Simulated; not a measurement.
# NO (doublet): from Hartree-Fock to the top rungs at distance N1–O2 = 1.043 Å, 6-31G

Aim: climb from Hartree-Fock through coupled cluster and multireference methods for NO (doublet) at one geometry and basis, and see what each rung misses.

The runs use an electronic-structure code, Gaussian basis; 6-31G, core rule «outside noble gas», up to 2 orbitals frozen.

Plan: UHF; CCSD(T) on ROHF; CCSD(T) on UHF; BCCD(T) on ROHF; CISD; CCSDT(Q) on ROHF; CCSDT(Q) on UHF; CISDTQ; CCSDTQ on ROHF; CCSDTQ on UHF; CASSCF and MRCISD+Q, 3 electrons in 3 orbitals; CASSCF and NEVPT2, 3 electrons in 3 orbitals; CASSCF and MRCISD+Q, 11 electrons in 8 orbitals; CASSCF and NEVPT2, 11 electrons in 8 orbitals; Full CI.

38 further runs of the same task are left out: 7 for a known fault of the program, 20 that didn't finish, 11 set aside as unsound or not needed.

## (1) The system

The geometry derives from a PBE0/def2-TZVP stationary point (not a proven minimum). One bond is set to the value named and the two fragments are kept rigid.

2 atoms, charge 0, spin multiplicity 2.

Atoms are counted from 1 here; the program's logs count them from 0.

Bond lengths: N1–O2 1.043 Å.

In the tables R marks a restricted open-shell determinant and U an unrestricted one; 'pair' is the active space of 3 electrons in 3 orbitals; 'valence' is the active space of 11 electrons in 8 orbitals; energies count from the table's Hartree-Fock row.

## (2) UHF

in.yaml

```yaml
crystal:
  periodic: [false, false, false]
  atoms:
    - {symbol: N, position_ang: [0.000000, 0.000000, 0.000000]}
    - {symbol: O, position_ang: [0.000000, 0.000000, 1.043000]}
basis:
  gaussian: {orbitals: 6-31G}
magnetization: {spin_polarized: true, initial_magnetization: 1}
hamiltonian: {xc: hf}
output: {orbitals: {seedname: orbitals}}
```

Started as:

```sh
$ dft run in.yaml --threads 1 --pin off --events-out ev --progress --plain --max-ram 2393MiB
```

Output:

```text
Functional definition: HF
  name "HF"
  cite "Fock, Z. Phys. 61, 126 (1930) doi:10.1007/BF01340294"
  parent pbe
  exchange = exact_x
  correlation = 0
212 factors; integrals over basis functions are off by at most 1.2e-4 eV
mean field evaluation 1: about -3513.6734 eV, gradient 9.1e0 eV
mean field evaluation 2: about -3513.7024 eV, gradient 9.1e0 eV
mean field evaluation 4: about -3514.1254 eV, gradient 2.0e0 eV
mean field evaluation 8: about -3514.1467 eV, gradient 1.3e-2 eV
mean field -3514.14671327 eV, -129.1425097385 hartree, gradient 7.8e-5 eV, S^2 0.758326; 0 other end points of the search recorded, 0 dependent functions left out
reference -3514.14671327 eV, -129.1425097385 hartree; 8, 7 occupied and 10, 11 virtual orbitals, 212 factors
Total energy: -3514.14671327 eV, -129.1425097385 hartree
```

Run time: 0.09 s. Hardware: 1 thread of Arm Neoverse V2, shared host.

From the report: ⟨S²⟩ of the determinant 0.758 (pure doublet: 0.75).

## (3) CCSD(T) on ROHF

in.yaml

```yaml
crystal:
  periodic: [false, false, false]
  atoms:
    - {symbol: N, position_ang: [0.000000, 0.000000, 0.000000]}
    - {symbol: O, position_ang: [0.000000, 0.000000, 1.043000]}
basis:
  gaussian: {orbitals: 6-31G}
magnetization: {spin_polarized: false, initial_magnetization: 1}
correlation: {method: ccsd_t, electrons: outside_noble_gas}
output: {forces: true}
```

Same command.

Output:

```text
Functional definition: HF
  name "HF"
  cite "Fock, Z. Phys. 61, 126 (1930) doi:10.1007/BF01340294"
  parent pbe
  exchange = exact_x
  correlation = 0
212 factors; integrals over basis functions are off by at most 1.2e-4 eV
mean field evaluation 1: about -3513.6032 eV, gradient 1.2e1 eV
mean field evaluation 2: about -3513.6317 eV, gradient 1.2e1 eV
mean field evaluation 4: about -3514.0293 eV, gradient 3.2e0 eV
mean field evaluation 8: about -3514.0494 eV, gradient 1.8e-3 eV
mean field evaluation 16: about -3513.9965 eV, gradient 3.2e0 eV
mean field evaluation 32: about -3514.0545 eV, gradient 3.8e-1 eV
mean field -3514.04944139 eV, -129.1389350627 hartree, gradient 2.1e-6 eV, S^2 0.750000; 2 other end points of the search recorded, 0 dependent functions left out
mean field evaluation 64: about -3514.1467 eV, gradient 1.3e-2 eV
2 core orbitals not correlated: weight in the atoms' cores, before any rotation towards them, 1.000 or more for the frozen orbitals, at most 0.000 for the correlated occupied ones
reference -3514.04944139 eV, -129.1389350627 hartree; 6, 5 occupied and 10, 11 virtual orbitals, 212 factors
second order -5.61264551 eV of doubles, -0.05851600 eV of singles
cycle   1  -5.43217772 eV  change    2.4e-1 eV  update   6.8e-2
cycle   2  -5.63168279 eV  change   -2.0e-1 eV  update   1.9e-2
cycle   3  -5.68183469 eV  change   -5.0e-2 eV  update   9.5e-3
cycle   4  -5.68101833 eV  change    8.2e-4 eV  update   2.0e-3
cycle   5  -5.68182194 eV  change   -8.0e-4 eV  update   7.2e-4
cycle   6  -5.68167604 eV  change    1.5e-4 eV  update   2.9e-4
cycle   7  -5.68178996 eV  change   -1.1e-4 eV  update   1.2e-4
cycle   8  -5.68178487 eV  change    5.1e-6 eV  update   3.2e-5
cycle   9  -5.68179004 eV  change   -5.2e-6 eV  update   9.0e-6
cycle  10  -5.68179109 eV  change   -1.0e-6 eV  update   3.2e-6
perturbative correction -0.15082425 eV, -0.0055426890 hartree
the calculation of the forces begins
Total energy: -3519.88205673 eV, -129.3532797229 hartree
Atom 0 at     0.000000     0.000000     0.000000 Å, force    -0.000000    -0.000000   -23.690861 eV/Å
Atom 1 at     0.000000     0.000000     1.043000 Å, force     0.000000     0.000000    23.690862 eV/Å
Dipole moment:    -0.000000     0.000000     0.051900 e Å
```

It took 0.39 s on 1 thread of Arm Neoverse V2, shared host.

From the report: correlation -5.8326 eV; T1 0.016; largest double amplitude 0.11.

## (4) CCSD(T) on UHF

Changes to in.yaml since step 3:

```diff
@@ -7,3 +7,3 @@
   gaussian: {orbitals: 6-31G}
-magnetization: {spin_polarized: false, initial_magnetization: 1}
+magnetization: {spin_polarized: true, initial_magnetization: 1}
 correlation: {method: ccsd_t, electrons: outside_noble_gas}
```

The command is unchanged.

Output:

```text
Functional definition: HF
  name "HF"
  cite "Fock, Z. Phys. 61, 126 (1930) doi:10.1007/BF01340294"
  parent pbe
  exchange = exact_x
  correlation = 0
212 factors; integrals over basis functions are off by at most 1.2e-4 eV
mean field evaluation 1: about -3513.6734 eV, gradient 9.1e0 eV
mean field evaluation 2: about -3513.7024 eV, gradient 9.1e0 eV
mean field evaluation 4: about -3514.1254 eV, gradient 2.0e0 eV
mean field evaluation 8: about -3514.1467 eV, gradient 1.3e-2 eV
mean field evaluation 16: about -3514.0917 eV, gradient 2.0e0 eV
mean field evaluation 32: about -3514.1513 eV, gradient 3.8e-1 eV
mean field -3514.14671327 eV, -129.1425097385 hartree, gradient 2.6e-6 eV, S^2 0.758326; 2 other end points of the search recorded, 0 dependent functions left out
2 core orbitals not correlated: weight in the atoms' cores, before any rotation towards them, 1.000 or more for the frozen orbitals, at most 0.000 for the correlated occupied ones
reference -3514.14671327 eV, -129.1425097385 hartree; 6, 5 occupied and 10, 11 virtual orbitals, 212 factors
second order -5.52079822 eV of doubles, -0.00000000 eV of singles
cycle   1  -5.33695443 eV  change    1.8e-1 eV  update   6.7e-2
cycle   2  -5.53813436 eV  change   -2.0e-1 eV  update   2.0e-2
cycle   3  -5.58984547 eV  change   -5.2e-2 eV  update   9.7e-3
cycle   4  -5.58959199 eV  change    2.5e-4 eV  update   2.3e-3
cycle   5  -5.59062925 eV  change   -1.0e-3 eV  update   9.8e-4
cycle   6  -5.59044768 eV  change    1.8e-4 eV  update   4.3e-4
cycle   7  -5.59056260 eV  change   -1.1e-4 eV  update   1.4e-4
cycle   8  -5.59055412 eV  change    8.5e-6 eV  update   3.9e-5
cycle   9  -5.59056312 eV  change   -9.0e-6 eV  update   1.4e-5
cycle  10  -5.59056558 eV  change   -2.5e-6 eV  update   4.7e-6
cycle  11  -5.59056473 eV  change    8.6e-7 eV  update   1.1e-6
perturbative correction -0.14502149 eV, -0.0053294415 hartree
the calculation of the forces begins
mean field evaluation 64: about -3514.1142 eV, gradient 1.2e-1 eV
Total energy: -3519.88229949 eV, -129.3532886442 hartree
Atom 0 at     0.000000     0.000000     0.000000 Å, force    -0.000000     0.000000   -23.683275 eV/Å
Atom 1 at     0.000000     0.000000     1.043000 Å, force    -0.000000    -0.000000    23.683275 eV/Å
Dipole moment:     0.000000     0.000000     0.052128 e Å
```

It took 0.39 s on 1 thread of Arm Neoverse V2, shared host.

From the report: ⟨S²⟩ of the determinant 0.758 (pure doublet: 0.75); correlation -5.7356 eV; T1 0.015; largest double amplitude 0.11.

## (5) BCCD(T) on ROHF

in.yaml

```yaml
crystal:
  periodic: [false, false, false]
  atoms:
    - {symbol: N, position_ang: [0.000000, 0.000000, 0.000000]}
    - {symbol: O, position_ang: [0.000000, 0.000000, 1.043000]}
basis:
  gaussian: {orbitals: 6-31G}
magnetization: {spin_polarized: false, initial_magnetization: 1}
correlation: {method: bccd_t, electrons: outside_noble_gas}
```

Same command.

Output:

```text
Functional definition: HF
  name "HF"
  cite "Fock, Z. Phys. 61, 126 (1930) doi:10.1007/BF01340294"
  parent pbe
  exchange = exact_x
  correlation = 0
212 factors; integrals over basis functions are off by at most 1.2e-4 eV
mean field evaluation 1: about -3513.6032 eV, gradient 1.2e1 eV
mean field evaluation 2: about -3513.6317 eV, gradient 1.2e1 eV
mean field evaluation 4: about -3514.0293 eV, gradient 3.2e0 eV
mean field evaluation 8: about -3514.0494 eV, gradient 1.8e-3 eV
mean field evaluation 16: about -3513.9965 eV, gradient 3.2e0 eV
mean field evaluation 32: about -3514.0545 eV, gradient 3.8e-1 eV
mean field -3514.04944139 eV, -129.1389350627 hartree, gradient 2.1e-6 eV, S^2 0.750000; 2 other end points of the search recorded, 0 dependent functions left out
mean field evaluation 64: about -3514.1467 eV, gradient 1.3e-2 eV
2 core orbitals not correlated: weight in the atoms' cores, before any rotation towards them, 1.000 or more for the frozen orbitals, at most 0.000 for the correlated occupied ones
reference -3514.04944139 eV, -129.1389350627 hartree; 6, 5 occupied and 10, 11 virtual orbitals, 212 factors
second order -5.61264551 eV of doubles, -0.05851600 eV of singles
cycle   1  -5.43638032 eV  change    2.4e-1 eV  update   6.8e-2
cycle   2  -5.61451114 eV  change   -1.8e-1 eV  update   2.4e-2
cycle   3  -5.66656351 eV  change   -5.2e-2 eV  update   1.2e-2
cycle   4  -5.66863306 eV  change   -2.1e-3 eV  update   3.4e-3
cycle   5  -5.66848732 eV  change    1.5e-4 eV  update   1.1e-3
cycle   6  -5.66848887 eV  change   -1.5e-6 eV  update   3.6e-4
cycle   7  -5.66844927 eV  change    4.0e-5 eV  update   1.8e-4
cycle   8  -5.66850192 eV  change   -5.3e-5 eV  update   6.5e-5
cycle   9  -5.66851636 eV  change   -1.4e-5 eV  update   2.1e-5
cycle  10  -5.66851832 eV  change   -2.0e-6 eV  update   7.7e-6
perturbative correction -0.16213787 eV, -0.0059584569 hartree
Total energy: -3519.88009758 eV, -129.3532077256 hartree
```

Run time: 0.39 s. Hardware: 1 thread of Arm Neoverse V2, shared host.

From the report: correlation -5.8307 eV; largest double amplitude 0.11.

## (6) CISD

Changes to in.yaml since step 5:

```diff
@@ -8,2 +8,2 @@
 magnetization: {spin_polarized: false, initial_magnetization: 1}
-correlation: {method: bccd_t, electrons: outside_noble_gas}
+correlation: {active_space: {ras: {orbitals: [5, 1, 10], electrons: 11, max_holes: 2, max_particles: 2}, fixed_orbitals: true}}
```

Same command.

Output:

```text
Functional definition: HF
  name "HF"
  cite "Fock, Z. Phys. 61, 126 (1930) doi:10.1007/BF01340294"
  parent pbe
  exchange = exact_x
  correlation = 0
212 factors; integrals over basis functions are off by at most 1.2e-4 eV
mean field evaluation 1: about -3513.6032 eV, gradient 1.2e1 eV
mean field evaluation 2: about -3513.6317 eV, gradient 1.2e1 eV
mean field evaluation 4: about -3514.0293 eV, gradient 3.2e0 eV
mean field evaluation 8: about -3514.0494 eV, gradient 1.8e-3 eV
mean field evaluation 16: about -3514.0565 eV, gradient 4.5e-3 eV
mean field -3514.04944139 eV, -129.1389350627 hartree, gradient 2.1e-6 eV, S^2 0.750000; 2 other end points of the search recorded, 0 dependent functions left out
reference -3514.04944139 eV, -129.1389350627 hartree; 8, 7 occupied and 10, 11 virtual orbitals, 212 factors
state -3519.42135391 eV, -129.3363492068 hartree
Total energy: -3519.42135391 eV, -129.3363492068 hartree
```

Wall time 0.54 s (1 thread of Arm Neoverse V2, shared host).

From the report: 1,886 determinants.

## (7) CCSDT(Q) on ROHF

Changes to in.yaml since step 6:

```diff
@@ -8,2 +8,2 @@
 magnetization: {spin_polarized: false, initial_magnetization: 1}
-correlation: {active_space: {ras: {orbitals: [5, 1, 10], electrons: 11, max_holes: 2, max_particles: 2}, fixed_orbitals: true}}
+correlation: {method: ccsdt_q, electrons: outside_noble_gas}
```

The command is unchanged.

Output:

```text
Functional definition: HF
  name "HF"
  cite "Fock, Z. Phys. 61, 126 (1930) doi:10.1007/BF01340294"
  parent pbe
  exchange = exact_x
  correlation = 0
339 factors; integrals over basis functions are off by at most 2.9e-8 eV
mean field evaluation 1: about -3513.6032 eV, gradient 1.2e1 eV
mean field evaluation 2: about -3513.6318 eV, gradient 1.2e1 eV
mean field evaluation 4: about -3514.0294 eV, gradient 3.2e0 eV
mean field evaluation 8: about -3514.0495 eV, gradient 1.8e-3 eV
mean field evaluation 16: about -3513.9965 eV, gradient 3.2e0 eV
mean field evaluation 32: about -3514.0546 eV, gradient 3.8e-1 eV
mean field -3514.04951360 eV, -129.1389377164 hartree, gradient 2.1e-6 eV, S^2 0.750000; 2 other end points of the search recorded, 0 dependent functions left out
mean field evaluation 64: about -3514.1468 eV, gradient 1.3e-2 eV
2 core orbitals not correlated: weight in the atoms' cores, before any rotation towards them, 1.000 or more for the frozen orbitals, at most 0.000 for the correlated occupied ones
reference -3514.04951360 eV, -129.1389377164 hartree; 6, 5 occupied and 10, 11 virtual orbitals, 339 factors
second order -5.61271665 eV of doubles, -0.05851685 eV of singles
cycle   1  -5.43222918 eV  change    2.4e-1 eV  update   7.6e-2
cycle   2  -5.71178184 eV  change   -2.8e-1 eV  update   3.3e-2
cycle   3  -5.84474472 eV  change   -1.3e-1 eV  update   1.3e-2
cycle   4  -5.84114091 eV  change    3.6e-3 eV  update   3.2e-3
cycle   5  -5.84027876 eV  change    8.6e-4 eV  update   1.4e-3
cycle   6  -5.84099098 eV  change   -7.1e-4 eV  update   5.0e-4
cycle   7  -5.84106691 eV  change   -7.6e-5 eV  update   2.6e-4
cycle   8  -5.84100359 eV  change    6.3e-5 eV  update   1.2e-4
cycle   9  -5.84103078 eV  change   -2.7e-5 eV  update   3.7e-5
cycle  10  -5.84103279 eV  change   -2.0e-6 eV  update   1.4e-5
cycle  11  -5.84104245 eV  change   -9.7e-6 eV  update   4.8e-6
cycle  12  -5.84104552 eV  change   -3.1e-6 eV  update   1.7e-6
cycle  13  -5.84104397 eV  change    1.6e-6 eV  update   6.3e-7
cycle  14  -5.84104387 eV  change    9.6e-8 eV  update   2.9e-7
perturbative correction -0.02524665 eV, -0.0009277972 hartree
Total energy: -3519.91580412 eV, -129.3545199167 hartree
```

It took 3.1 s on 1 thread of Arm Neoverse V2, shared host.

From the report: correlation -5.8663 eV; T1 0.015; largest double amplitude 0.11.

## (8) CCSDT(Q) on UHF

Changes to in.yaml since step 7:

```diff
@@ -7,3 +7,3 @@
   gaussian: {orbitals: 6-31G}
-magnetization: {spin_polarized: false, initial_magnetization: 1}
+magnetization: {spin_polarized: true, initial_magnetization: 1}
 correlation: {method: ccsdt_q, electrons: outside_noble_gas}
```

Launched as before.

Output:

```text
Functional definition: HF
  name "HF"
  cite "Fock, Z. Phys. 61, 126 (1930) doi:10.1007/BF01340294"
  parent pbe
  exchange = exact_x
  correlation = 0
339 factors; integrals over basis functions are off by at most 2.9e-8 eV
mean field evaluation 1: about -3513.6734 eV, gradient 9.1e0 eV
mean field evaluation 2: about -3513.7025 eV, gradient 9.1e0 eV
mean field evaluation 4: about -3514.1255 eV, gradient 2.0e0 eV
mean field evaluation 8: about -3514.1468 eV, gradient 1.3e-2 eV
mean field evaluation 16: about -3514.0917 eV, gradient 2.0e0 eV
mean field evaluation 32: about -3514.1514 eV, gradient 3.8e-1 eV
mean field -3514.14678716 eV, -129.1425124538 hartree, gradient 2.6e-6 eV, S^2 0.758326; 2 other end points of the search recorded, 0 dependent functions left out
2 core orbitals not correlated: weight in the atoms' cores, before any rotation towards them, 1.000 or more for the frozen orbitals, at most 0.000 for the correlated occupied ones
reference -3514.14678716 eV, -129.1425124538 hartree; 6, 5 occupied and 10, 11 virtual orbitals, 339 factors
second order -5.52086726 eV of doubles, -0.00000000 eV of singles
cycle   1  -5.33700467 eV  change    1.8e-1 eV  update   7.5e-2
cycle   2  -5.61381760 eV  change   -2.8e-1 eV  update   3.1e-2
cycle   3  -5.74671462 eV  change   -1.3e-1 eV  update   1.3e-2
cycle   4  -5.74391217 eV  change    2.8e-3 eV  update   3.4e-3
cycle   5  -5.74371072 eV  change    2.0e-4 eV  update   1.6e-3
cycle   6  -5.74457898 eV  change   -8.7e-4 eV  update   6.5e-4
cycle   7  -5.74453965 eV  change    3.9e-5 eV  update   3.0e-4
cycle   8  -5.74445064 eV  change    8.9e-5 eV  update   1.3e-4
cycle   9  -5.74448257 eV  change   -3.2e-5 eV  update   4.7e-5
cycle  10  -5.74448899 eV  change   -6.4e-6 eV  update   1.9e-5
cycle  11  -5.74450360 eV  change   -1.5e-5 eV  update   7.0e-6
cycle  12  -5.74450788 eV  change   -4.3e-6 eV  update   2.7e-6
cycle  13  -5.74450547 eV  change    2.4e-6 eV  update   8.7e-7
cycle  14  -5.74450518 eV  change    2.9e-7 eV  update   3.3e-7
perturbative correction -0.02499999 eV, -0.0009187327 hartree
Total energy: -3519.91629232 eV, -129.3545378580 hartree
```

Run time: 2.7 s. Hardware: 1 thread of Arm Neoverse V2, shared host.

From the report: ⟨S²⟩ of the determinant 0.758 (pure doublet: 0.75); correlation -5.7695 eV; T1 0.013; largest double amplitude 0.11.

## (9) CISDTQ

in.yaml

```yaml
crystal:
  periodic: [false, false, false]
  atoms:
    - {symbol: N, position_ang: [0.000000, 0.000000, 0.000000]}
    - {symbol: O, position_ang: [0.000000, 0.000000, 1.043000]}
basis:
  gaussian: {orbitals: 6-31G}
magnetization: {spin_polarized: false, initial_magnetization: 1}
correlation: {active_space: {ras: {orbitals: [5, 1, 10], electrons: 11, max_holes: 4, max_particles: 4}, fixed_orbitals: true}}
```

The command is unchanged.

Output:

```text
Functional definition: HF
  name "HF"
  cite "Fock, Z. Phys. 61, 126 (1930) doi:10.1007/BF01340294"
  parent pbe
  exchange = exact_x
  correlation = 0
212 factors; integrals over basis functions are off by at most 1.2e-4 eV
mean field evaluation 1: about -3513.6032 eV, gradient 1.2e1 eV
mean field evaluation 2: about -3513.6317 eV, gradient 1.2e1 eV
mean field evaluation 4: about -3514.0293 eV, gradient 3.2e0 eV
mean field evaluation 8: about -3514.0494 eV, gradient 1.8e-3 eV
mean field evaluation 16: about -3514.0565 eV, gradient 4.5e-3 eV
mean field -3514.04944139 eV, -129.1389350627 hartree, gradient 2.1e-6 eV, S^2 0.750000; 2 other end points of the search recorded, 0 dependent functions left out
reference -3514.04944139 eV, -129.1389350627 hartree; 8, 7 occupied and 10, 11 virtual orbitals, 212 factors
state -3519.89458251 eV, -129.3537400371 hartree
Total energy: -3519.89458251 eV, -129.3537400371 hartree
```

Wall time 8.5 s (1 thread of Arm Neoverse V2, shared host).

From the report: 230,954 determinants.

## (10) CCSDTQ on ROHF

Changes to in.yaml since step 9:

```diff
@@ -8,2 +8,2 @@
 magnetization: {spin_polarized: false, initial_magnetization: 1}
-correlation: {active_space: {ras: {orbitals: [5, 1, 10], electrons: 11, max_holes: 4, max_particles: 4}, fixed_orbitals: true}}
+correlation: {method: ccsdtq, electrons: outside_noble_gas}
```

Launched as before.

Output:

```text
Functional definition: HF
  name "HF"
  cite "Fock, Z. Phys. 61, 126 (1930) doi:10.1007/BF01340294"
  parent pbe
  exchange = exact_x
  correlation = 0
339 factors; integrals over basis functions are off by at most 2.9e-8 eV
mean field evaluation 1: about -3513.6032 eV, gradient 1.2e1 eV
mean field evaluation 2: about -3513.6318 eV, gradient 1.2e1 eV
mean field evaluation 4: about -3514.0294 eV, gradient 3.2e0 eV
mean field evaluation 8: about -3514.0495 eV, gradient 1.8e-3 eV
mean field evaluation 16: about -3513.9965 eV, gradient 3.2e0 eV
mean field evaluation 32: about -3514.0546 eV, gradient 3.8e-1 eV
mean field -3514.04951360 eV, -129.1389377164 hartree, gradient 2.1e-6 eV, S^2 0.750000; 2 other end points of the search recorded, 0 dependent functions left out
mean field evaluation 64: about -3514.1468 eV, gradient 1.3e-2 eV
2 core orbitals not correlated: weight in the atoms' cores, before any rotation towards them, 1.000 or more for the frozen orbitals, at most 0.000 for the correlated occupied ones
reference -3514.04951360 eV, -129.1389377164 hartree; 6, 5 occupied and 10, 11 virtual orbitals, 339 factors
second order -5.61271665 eV of doubles, -0.05851685 eV of singles
cycle   1  -5.43222918 eV  change    2.4e-1 eV  update   7.7e-2
cycle   2  -5.74053612 eV  change   -3.1e-1 eV  update   3.5e-2
cycle   3  -5.86590303 eV  change   -1.3e-1 eV  update   1.3e-2
cycle   4  -5.86055845 eV  change    5.3e-3 eV  update   3.3e-3
cycle   5  -5.86381397 eV  change   -3.3e-3 eV  update   1.5e-3
cycle   6  -5.86413725 eV  change   -3.2e-4 eV  update   5.7e-4
cycle   7  -5.86382420 eV  change    3.1e-4 eV  update   3.2e-4
cycle   8  -5.86400453 eV  change   -1.8e-4 eV  update   1.7e-4
cycle   9  -5.86406367 eV  change   -5.9e-5 eV  update   6.6e-5
cycle  10  -5.86402750 eV  change    3.6e-5 eV  update   2.4e-5
cycle  11  -5.86403948 eV  change   -1.2e-5 eV  update   9.5e-6
cycle  12  -5.86403383 eV  change    5.7e-6 eV  update   3.9e-6
cycle  13  -5.86403639 eV  change   -2.6e-6 eV  update   1.4e-6
cycle  14  -5.86403715 eV  change   -7.6e-7 eV  update   5.7e-7
Total energy: -3519.91355075 eV, -129.3544371069 hartree
```

It took 32 s on 1 thread of Arm Neoverse V2, shared host; peak memory 0.47 GiB.

From the report: correlation -5.8640 eV; T1 0.015; largest double amplitude 0.11.

(Part 1 of 2 ends here.)
